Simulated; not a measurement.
# PPAsAs tetrahedron (As2P2): a spread of methods and bases

Aim: run PPAsAs tetrahedron (As2P2) under a spread of inputs, and see what each costs and gives.

Method: the settings change from run to run; program: unnamed code, Gaussian basis.

## Step 1: The relaxed structure

An earlier r2SCAN-D4/def2-SVP relaxation fixed the geometry.

4 atoms, charge 0, spin multiplicity 1.

Atoms are counted from 1 here; the program's logs count them from 0.

Bond lengths: P1–P2 2.222 Å, P1–As3 2.331 Å, P1–As4 2.331 Å, P2–As3 2.331 Å, P2–As4 2.331 Å, As3–As4 2.427 Å. Angles: P2–P1–As3 61.5°, P2–P1–As4 61.5°, As3–P1–As4 62.8°, P1–P2–As3 61.5°, P1–P2–As4 61.5°, As3–P2–As4 62.8°, P1–As3–P2 56.9°, P1–As3–As4 58.6°, P2–As3–As4 58.6°, P1–As4–P2 56.9°, P1–As4–As3 58.6°, P2–As4–As3 58.6°.

As a file:

```mol
As2P2
  3D, bonds by distance, orders not assigned

  4  6  0  0  0  0  0  0  0  0999 V2000
   -0.9434   -0.9029   -0.4587 P   0  0
   -0.6793    1.1659    0.3083 P   0  0
    0.9810    0.2671   -1.0583 As  0  0
    0.6417   -0.5301    1.2087 As  0  0
  1  2  8  0
  1  3  8  0
  1  4  8  0
  2  3  8  0
  2  4  8  0
  3  4  8  0
M  END
```

## Step 2: wB97X/def2-mTZVPP

Set apart from the defaults: atoms shaken by 0.03 Å.

in.yaml reads:

```yaml
crystal:
  periodic: [false, false, false]
  atoms:
    - {symbol: P, position_ang: [-0.884361, -0.919490, -0.474426]}
    - {symbol: P, position_ang: [-0.697707, 1.187903, 0.327518]}
    - {symbol: As, position_ang: [0.995384, 0.238166, -1.024768]}
    - {symbol: As, position_ang: [0.677733, -0.556436, 1.250600]}
basis:
  gaussian: {orbitals: def2-mTZVPP}
hamiltonian: {xc: {name: wB97X}}
scf: {omitted_lower_state_checks: [starts]}
```

Started as:

```sh
$ dft run in.yaml --threads 4 --pin off --events-out ev --progress --plain --max-ram 3916MiB
```

What it wrote:

```text
Functional definition: wB97X
  name "wB97X"
  cite "Chai & Head-Gordon, J. Chem. Phys. 128, 084106 (2008) doi:10.1063/1.2834918"
  cite "Becke, J. Chem. Phys. 107, 8554 (1997) doi:10.1063/1.475007"
  parameter omega = 0.3/bohr
  parameter cx = 0.157706
  parameter cx1 = 0.726479
  parameter cx2 = 1.04760
  parameter cx3 = -5.70635
  parameter cx4 = 13.2794
  parameter css1 = -4.33879
  parameter css2 = 18.2308
  parameter css3 = -31.7430
  parameter css4 = 17.2901
  parameter cos1 = 2.37031
  parameter cos2 = -11.3995
  parameter cos3 = 6.58405
  parameter cos4 = -3.78132
  # The coefficients of nought are those of the uniform gas.
  exchange = spin_sum(e_x_unif_sr(omega)*poly(b97_u_x, 1 - cx, cx1, cx2, cx3, cx4)) + cx*exact_x_sr(omega)
      + exact_x_lr(omega)
  correlation = spin_sum(e_c_pw_same_spin*poly(b97_u_same, 1, css1, css2, css3, css4))
      + integral(e_c_pw_opposite_spin*poly(b97_u_opposite, 1, cos1, cos2, cos3, cos4))
these checks for a lower state are left out or cut short: starts
1252 factors; integrals over basis functions are off by at most 4.3e-4 eV
308 factors; integrals over basis functions are off by at most 5.5e-6 eV
mean field evaluation 1: about -140263.0572 eV, gradient 1.6e1 eV
mean field evaluation 2: about -140263.2033 eV, gradient 1.6e1 eV
mean field evaluation 4: about -140263.5481 eV, gradient 9.0e-1 eV
mean field evaluation 8: about -140263.5533 eV, gradient 4.1e-2 eV
mean field evaluation 16: about -140263.5533 eV, gradient 1.8e-5 eV
mean field -140263.55334751 eV, -5154.5905114698 hartree, gradient 1.8e-5 eV, S^2 0.000000; 0 other end points of the search recorded, 0 dependent functions left out
reference -140263.55332318 eV, -5154.5905105757 hartree; 48, 48 occupied and 78, 78 virtual orbitals, 1252 factors
Total energy: -140263.55332318 eV, -5154.5905105757 hartree
Checks for a lower state left out: starts
```

It took 3.8 s on 4 threads of Arm Neoverse V2, shared host.

## Step 3: BLYP/def2-SVPD

This run has charge -1, multiplicity 2, D4 dispersion.

in.yaml reads:

```yaml
crystal:
  periodic: [false, false, false]
  atoms:
    - {symbol: P, position_ang: [-0.943424, -0.902907, -0.458747]}
    - {symbol: P, position_ang: [-0.679308, 1.165852, 0.308335]}
    - {symbol: As, position_ang: [0.981021, 0.267150, -1.058264]}
    - {symbol: As, position_ang: [0.641711, -0.530095, 1.208675]}
basis:
  gaussian: {orbitals: def2-SVPD}
total_charge: -1
magnetization: {spin_polarized: true, initial_magnetization: 1}
hamiltonian: {xc: {name: BLYP}, dispersion: d4}
output: {forces: true}
```

Launched as before.

What it wrote, shortened:

```text
Functional definition: BLYP
  name "BLYP"
  cite "Becke, Phys. Rev. A 38, 3098 (1988) doi:10.1103/PhysRevA.38.3098"
  cite "Lee, Yang & Parr, Phys. Rev. B 37, 785 (1988) doi:10.1103/PhysRevB.37.785"
[...]
1266 factors; their error is unknown
[...]
mean field -140243.37047291 eV, -5153.8488045088 hartree, gradient 6.8e-6 eV, S^2 0.751166; 14 other end points of the search recorded, 0 dependent functions left out
[...]
reference -140243.37074920 eV, -5153.8488146621 hartree; 49, 48 occupied and 75, 76 virtual orbitals, 1266 factors
Total energy: -140243.94664829 eV, -5153.8699785635 hartree
Atom 0 at    -0.943424    -0.902907    -0.458747 Å, force    -0.436491    -0.489091    -0.237338 eV/Å
Atom 1 at    -0.679308     1.165852     0.308335 Å, force    -0.296445     0.607855     0.169402 eV/Å
Atom 2 at     0.981021     0.267150    -1.058264 Å, force     0.904455     1.204682    -3.560349 eV/Å
Atom 3 at     0.641711    -0.530095     1.208675 Å, force    -0.171519    -1.323445     3.628286 eV/Å
Dipole moment:     0.201956    -0.032725     0.018720 e Å
```

Wall time 20 s (4 threads of Arm Neoverse V2, shared host).

Largest force 3.866 eV/Å, ⟨S²⟩ 0.751.

## Step 4: PBEsol/6-31G

Options: atoms shaken by 0.15 Å, finite nuclei.

in.yaml reads:

```yaml
crystal:
  periodic: [false, false, false]
  atoms:
    - {symbol: P, position_ang: [-1.000221, -0.986776, -0.749942]}
    - {symbol: P, position_ang: [-0.653834, 1.318980, 0.141607]}
    - {symbol: As, position_ang: [0.780134, 0.073548, -1.172744]}
    - {symbol: As, position_ang: [0.804123, -0.635495, 1.087503]}
basis:
  gaussian: {orbitals: 6-31G, nuclear_model: gaussian}
hamiltonian: {xc: {name: PBEsol}}
scf: {omitted_lower_state_checks: [starts]}
```

Launched as before.

What it wrote:

```text
Functional definition: PBEsol
  name "PBEsol"
  cite "Perdew et al., Phys. Rev. Lett. 100, 136406 (2008) doi:10.1103/PhysRevLett.100.136406"
  cite "Perdew, Burke & Ernzerhof, Phys. Rev. Lett. 77, 3865 (1996) doi:10.1103/PhysRevLett.77.3865"
  parent pbesol
  exchange = pbesol_x
  correlation = pbesol_c
these checks for a lower state are left out or cut short: starts
1044 factors; their error is unknown
mean field evaluation 1: about -140095.1276 eV, gradient 1.3e1 eV
mean field evaluation 2: about -140092.7054 eV, gradient 2.8e1 eV
mean field evaluation 4: about -140095.5204 eV, gradient 1.7e0 eV
mean field evaluation 8: about -140095.5301 eV, gradient 1.3e-2 eV
mean field evaluation 16: about -140095.3929 eV, gradient 4.9e-5 eV
mean field -140095.39286398 eV, -5148.4107276833 hartree, gradient 4.9e-5 eV, S^2 0.000000; 0 other end points of the search recorded, 0 dependent functions left out
reference -140095.39289242 eV, -5148.4107287286 hartree; 48, 48 occupied and 36, 36 virtual orbitals, 1044 factors
Total energy: -140095.39289242 eV, -5148.4107287286 hartree
Checks for a lower state left out: starts
```

Run time: 0.6 s. Hardware: 4 threads of Arm Neoverse V2, shared host.

## Step 5: CCSD(T)/def2-SVPD

This run has 2 DIIS vectors.

in.yaml reads:

```yaml
crystal:
  periodic: [false, false, false]
  atoms:
    - {symbol: P, position_ang: [-0.943424, -0.902907, -0.458747]}
    - {symbol: P, position_ang: [-0.679308, 1.165852, 0.308335]}
    - {symbol: As, position_ang: [0.981021, 0.267150, -1.058264]}
    - {symbol: As, position_ang: [0.641711, -0.530095, 1.208675]}
basis:
  gaussian: {orbitals: def2-SVPD}
hamiltonian: {xc: {name: HF}}
correlation: {method: ccsd_t, diis_vectors: 2}
scf: {omitted_lower_state_checks: [starts]}
```

Same command.

What it wrote, shortened:

```text
Functional definition: HF
  name "HF"
  cite "Fock, Z. Phys. 61, 126 (1930) doi:10.1007/BF01340294"
  parent pbe
[...]
1150 factors; integrals over basis functions are off by at most 8.3e-4 eV
[...]
mean field -140115.78537600 eV, -5149.1601386775 hartree, gradient 2.9e-6 eV, S^2 0.000000; 0 other end points of the search recorded, 0 dependent functions left out
28 core orbitals not correlated: weight in the atoms' cores, before any rotation towards them, 1.000 or more for the frozen orbitals, at most 0.000 for the correlated occupied ones
reference -140115.78537600 eV, -5149.1601386775 hartree; 20, 20 occupied and 76, 76 virtual orbitals, 1150 factors
second order -19.47677553 eV of doubles, -0.00000000 eV of singles
cycle   1  -18.51934275 eV  change    9.6e-1 eV  update   1.5e-1
[...]
cycle  11  -19.35834555 eV  change    3.2e-5 eV  update   1.7e-5
perturbative correction -1.05037604 eV, -0.0386006076 hartree
Total energy: -140136.19409759 eV, -5149.9101453626 hartree
Checks for a lower state left out: starts
```

Run time: 3.2 s. Hardware: 4 threads of Arm Neoverse V2, shared host.

T1 0.014.

## Step 6: All runs side by side

| level | charge | multiplicity | geometry | functions | energy (eV) | time |
| --- | --- | --- | --- | --- | --- | --- |
| wB97X/def2-mTZVPP | 0 | 1 | shaken | 126 | -140263.553 | 3.8 s |
| BLYP/def2-SVPD | -1 | 2 | relaxed | 124 | -140243.947 | 20 s |
| PBEsol/6-31G | 0 | 1 | shaken | 84 | -140095.393 | 0.6 s |
| CCSD(T)/def2-SVPD | 0 | 1 | relaxed | 124 | -140136.194 | 3.2 s |

## Step 7: What came out

| quantity | value |
| --- | --- |
| runs | 4 |
| quickest | PBEsol/6-31G, 0.6 s |
| slowest | BLYP/def2-SVPD, 20 s |

**Reading.** The runs differ in state or geometry as well as level, so their energies can't be set against each other. BLYP/def2-SVPD took 33 times as long as PBEsol/6-31G. The jobs differ in tasks and options as well as level.
